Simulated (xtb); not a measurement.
xtb input (GFN2-xTB):

```bash
xtb mol.xyz --gfn 2 --sp --chrg 1 --uhf 1
```
mol.xyz:
```
3

C     -0.09071946     0.00000000     0.00000000
H      0.27215839     0.00000000    -1.03552753
H      0.27215839     0.00000000     1.03552753
```

Output:

```
-----------------------------------------------------------
     |                   =====================                   |
     |                           x T B                           |
     |                   =====================                   |
     |                         S. Grimme                         |
     |          Mulliken Center for Theoretical Chemistry        |
     |                    University of Bonn                     |
      -----------------------------------------------------------

   xtb is free software: you can redistribute it and/or modify it under
   the terms of the GNU Lesser General Public License as published by
   the Free Software Foundation, either version 3 of the License, or
   (at your option) any later version.

   xtb is distributed in the hope that it will be useful,
   but WITHOUT ANY WARRANTY; without even the implied warranty of
   MERCHANTABILITY or FITNESS FOR A PARTICULAR PURPOSE.  See the
   GNU Lesser General Public License for more details.

   Cite this work as:
   * C. Bannwarth, E. Caldeweyher, S. Ehlert, A. Hansen, P. Pracht,
     J. Seibert, S. Spicher, S. Grimme, WIREs Comput. Mol. Sci., 2020, 11,
     e01493. DOI: 10.1002/wcms.1493

   for GFN2-xTB:
   * C. Bannwarth, S. Ehlert and S. Grimme., J. Chem. Theory Comput., 2019,
     15, 1652-1671. DOI: 10.1021/acs.jctc.8b01176
   for GFN1-xTB:
   * S. Grimme, C. Bannwarth, P. Shushkov, J. Chem. Theory Comput., 2017,
     13, 1989-2009. DOI: 10.1021/acs.jctc.7b00118
   for GFN0-xTB:
   * P. Pracht, E. Caldeweyher, S. Ehlert, S. Grimme, ChemRxiv, 2019, preprint.
     DOI: 10.26434/chemrxiv.8326202.v1
   for GFN-FF:
   * S. Spicher and S. Grimme, Angew. Chem. Int. Ed., 2020, 59, 15665-15673.
     DOI: 10.1002/anie.202004239

   for ALPB and GBSA implicit solvation:
   * S. Ehlert, M. Stahn, S. Spicher, S. Grimme, J. Chem. Theory Comput.,
     2021, 17, 4250-4261. DOI: 10.1021/acs.jctc.1c00471

   for ddCOSMO and CPCM-X implicit solvation:
   * M. Stahn, S. Ehlert, S. Grimme, J. Phys. Chem. A,
     2023, XX, XXXX-XXXX. DOI: 10.1021/acs.jpca.3c04382

   for DFT-D4:
   * E. Caldeweyher, C. Bannwarth and S. Grimme, J. Chem. Phys., 2017,
     147, 034112. DOI: 10.1063/1.4993215
   * E. Caldeweyher, S. Ehlert, A. Hansen, H. Neugebauer, S. Spicher,
     C. Bannwarth and S. Grimme, J. Chem. Phys., 2019, 150, 154122.
     DOI: 10.1063/1.5090222
   * E. Caldeweyher, J.-M. Mewes, S. Ehlert and S. Grimme, Phys. Chem. Chem. Phys.
     2020, 22, 8499-8512. DOI: 10.1039/D0CP00502A

   for sTDA-xTB:
   * S. Grimme and C. Bannwarth, J. Chem. Phys., 2016, 145, 054103.
     DOI: 10.1063/1.4959605

   in the mass-spec context:
   * V. Asgeirsson, C. Bauer and S. Grimme, Chem. Sci., 2017, 8, 4879.
     DOI: 10.1039/c7sc00601b
   * J. Koopman and S. Grimme, ACS Omega 2019, 4, 12, 15120-15133.
     DOI: 10.1021/acsomega.9b02011

   for metadynamics refer to:
   * S. Grimme, J. Chem. Theory Comput., 2019, 155, 2847-2862
     DOI: 10.1021/acs.jctc.9b00143

   for SPH calculations refer to:
   * S. Spicher and S. Grimme, J. Chem. Theory Comput., 2021, 17, 1701-1714
     DOI: 10.1021/acs.jctc.0c01306

   for ONIOM refer to:
   * C. Plett, A. Katbashev, S. Ehlert, S. Grimme, M. Bursch,
     Phys. Chem. Chem. Phys., 2023, 25, 17860-17868. DOI: 10.1039/D3CP02178E

   for DIPRO refer to:
   * J. Kohn, N. Gildemeister, S. Grimme, D. Fazzi, A. Hansen,
     J. Chem. Phys., 2023, just accepted.

   for PTB refer to:
   * S. Grimme, M. Mueller, A. Hansen, J. Chem. Phys., 2023, 158, 124111.
     DOI: 10.1063/5.0137838

   with help from (in alphabetical order)
   P. Atkinson, C. Bannwarth, F. Bohle, G. Brandenburg, E. Caldeweyher
   M. Checinski, S. Dohm, S. Ehlert, S. Ehrlich, I. Gerasimov, C. Hölzer
   A. Katbashev, J. Kohn, J. Koopman, C. Lavigne, S. Lehtola, F. März, M. Müller,
   F. Musil, H. Neugebauer, J. Pisarek, C. Plett, P. Pracht, F. Pultar,
   J. Seibert, P. Shushkov, S. Spicher, M. Stahn, M. Steiner, T. Strunk,
   J. Stückrath, T. Rose, and J. Unsleber

   ID    Z sym.   atoms
    1    6 C      1
    2    1 H      2, 3

           -------------------------------------------------
          |                Calculation Setup                |
           -------------------------------------------------

           -------------------------------------------------
          |                 G F N 2 - x T B                 |
           -------------------------------------------------

        Reference                      10.1021/acs.jctc.8b01176
      * Hamiltonian:
        H0-scaling (s, p, d)           1.850000    2.230000    2.230000
        zeta-weighting                 0.500000
      * Dispersion:
        s8                             2.700000
        a1                             0.520000
        a2                             5.000000
        s9                             5.000000
      * Repulsion:
        kExp                           1.500000    1.000000
        rExp                           1.000000
      * Coulomb:
        alpha                          2.000000
        third order                    shell-resolved
        anisotropic                    true
        a3                             3.000000
        a5                             4.000000
        cn-shift                       1.200000
        cn-exp                         4.000000
        max-rad                        5.000000

          ...................................................
          :                      SETUP                      :
          :.................................................:
          :  # basis functions                   6          :
          :  # atomic orbitals                   6          :
          :  # shells                            4          :
          :  # electrons                         5          :
          :  max. iterations                   250          :
          :  Hamiltonian                  GFN2-xTB          :
          :  restarted?                      false          :
          :  GBSA solvation                  false          :
          :  PC potential                    false          :
          :  electronic temp.          300.0000000     K    :
          :  accuracy                    1.0000000          :
          :  -> integral cutoff          0.2500000E+02      :
          :  -> integral neglect         0.1000000E-07      :
          :  -> SCF convergence          0.1000000E-05 Eh   :
          :  -> wf. convergence          0.1000000E-03 e    :
          :  Broyden damping             0.4000000          :
          :  net charge                          1          :
          :  unpaired electrons                  1          :
          ...................................................

 iter      E             dE          RMSdq      gap      omega  full diag
   1     -2.3875222 -0.238752E+01  0.130E+01    0.28       0.0  T
   2     -2.3953582 -0.783600E-02  0.768E+00    0.16       1.0  T
   3     -2.3958981 -0.539852E-03  0.338E+00    0.03       1.0  T
   4     -2.3957412  0.156933E-03  0.359E+00    0.03       1.0  T
   5     -2.3973493 -0.160813E-02  0.451E-01    0.10       1.0  T
   6     -2.3973524 -0.306914E-05  0.215E-01    0.09       1.0  T
   7     -2.3973676 -0.152078E-04  0.118E-01    0.10       1.0  T
   8     -2.3973688 -0.124177E-05  0.206E-02    0.09       2.8  T
   9     -2.3973688 -0.163539E-07  0.116E-03    0.09      49.6  T
  10     -2.3973688 -0.184018E-09  0.421E-04    0.09     137.3  T
  11     -2.3973688 -0.224021E-10  0.246E-05    0.09    2347.0  T

   *** convergence criteria satisfied after 11 iterations ***

         #    Occupation            Energy/Eh            Energy/eV
      -------------------------------------------------------------
         1        2.0000           -0.9872865             -26.8654
         2        2.0000           -0.9030738             -24.5739
         3        0.8606           -0.8232486             -22.4017 (HOMO)
         4        0.1394           -0.8197907             -22.3076 (LUMO)
         5                         -0.3100408              -8.4366
         6                         -0.0505825              -1.3764
      -------------------------------------------------------------
                  HL-Gap            0.0034579 Eh            0.0941 eV
             Fermi-level           -0.8423404 Eh          -22.9212 eV

 SCC (total)                   0 d,  0 h,  0 min,  0.003 sec
 SCC setup                      ...        0 min,  0.000 sec ( 10.009%)
 Dispersion                     ...        0 min,  0.000 sec (  2.100%)
 classical contributions        ...        0 min,  0.000 sec (  1.198%)
 integral evaluation            ...        0 min,  0.000 sec (  5.670%)
 iterations                     ...        0 min,  0.002 sec ( 65.647%)
 molecular gradient             ...        0 min,  0.000 sec (  7.900%)
 printout                       ...        0 min,  0.000 sec (  6.882%)

         :::::::::::::::::::::::::::::::::::::::::::::::::::::
         ::                     SUMMARY                     ::
         :::::::::::::::::::::::::::::::::::::::::::::::::::::
         :: total energy              -2.365748845523 Eh    ::
         :: gradient norm              0.019982928669 Eh/a0 ::
         :: HOMO-LUMO gap              0.094094292986 eV    ::
         ::.................................................::
         :: SCC energy                -2.397368820496 Eh    ::
         :: -> isotropic ES            0.182424620532 Eh    ::
         :: -> anisotropic ES         -0.022196909900 Eh    ::
         :: -> anisotropic XC          0.012389410509 Eh    ::
         :: -> dispersion             -0.000105340400 Eh    ::
         :: repulsion energy           0.031619974973 Eh    ::
         :: add. restraining           0.000000000000 Eh    ::
         :: total charge               1.000000000000 e     ::
         :::::::::::::::::::::::::::::::::::::::::::::::::::::

           -------------------------------------------------
          |                Property Printout                |
           -------------------------------------------------

    * Orbital Energies and Occupations

         #    Occupation            Energy/Eh            Energy/eV
      -------------------------------------------------------------
         1        2.0000           -0.9872865             -26.8654
         2        2.0000           -0.9030738             -24.5739
         3        0.8606           -0.8232486             -22.4017 (HOMO)
         4        0.1394           -0.8197907             -22.3076 (LUMO)
         5                         -0.3100408              -8.4366
         6                         -0.0505825              -1.3764
      -------------------------------------------------------------
                  HL-Gap            0.0034579 Eh            0.0941 eV
             Fermi-level           -0.8423404 Eh          -22.9212 eV

     #   Z          covCN         q      C6AA      α(0)
     1   6 C        1.847     0.224    25.908     8.222
     2   1 H        0.924     0.388     0.498     1.104
     3   1 H        0.924     0.388     0.498     1.104

 Mol. C6AA /au·bohr⁶  :         42.258944
 Mol. C8AA /au·bohr⁸  :       1041.863550
 Mol. α(0) /au        :         10.429564

Wiberg/Mayer (AO) data.
largest (>0.10) Wiberg bond orders for each atom

 ---------------------------------------------------------------------------
     #   Z sym  total        # sym  WBO       # sym  WBO       # sym  WBO
 ---------------------------------------------------------------------------
     1   6 C    1.678 --     2 H    0.839     3 H    0.839
     2   1 H    0.846 --     1 C    0.839
     3   1 H    0.846 --     1 C    0.839
 ---------------------------------------------------------------------------

Topologies differ in total number of bonds
Note: The following floating-point exceptions are signalling: IEEE_DENORMAL
normal termination of xtb
Writing topology from bond orders to xtbtopo.mol

molecular dipole:
                 x           y           z       tot (Debye)
 q only:        0.361       0.000       0.000
   full:        0.356       0.000       0.000       0.905
molecular quadrupole (traceless):
                xx          xy          yy          xz          yz          zz
 q only:       -1.274       0.000      -1.592       0.000       0.000       2.867
  q+dip:       -1.737       0.000      -2.388      -0.000      -0.000       4.124
   full:       -1.557       0.000      -1.069      -0.000      -0.000       2.626

           -------------------------------------------------
          | TOTAL ENERGY               -2.365748845523 Eh   |
          | GRADIENT NORM               0.019982928669 Eh/α |
          | HOMO-LUMO GAP               0.094094292986 eV   |
           -------------------------------------------------

------------------------------------------------------------------------
------------------------------------------------------------------------
 total:
 SCF:
```
